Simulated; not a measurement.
With r²SCAN+D4 (plane waves, PAW), Sc in the hcp (Mg type) structure (P6_3/mmc) relaxes to a = 3.319 Å, c = 5.172 Å. Sc has 12 nearest neighbours from 3.22 Å (anticuboctahedral).

Electronic character: metallic (no gap).

Measured, for comparison: V (Å³/atom) 24.77 [static lattice; 0 K; as given in K. Lejaeghere, V. Van Speybroeck, G. Van Oost et al., Critical reviews in solid state and materials sciences (2013), arXiv:1204.2733] against 24.67. The calculation is for a static lattice.

The r²SCAN+D4 relaxation kept the symmetry of its start. The run is not spin-polarised. The pairwise dispersion correction was not fitted to metals. Axis ratios of metals converge slowly with the k-mesh, so a and c are less sure than the volume.

Potentials: the later of the program's two PAW sets.
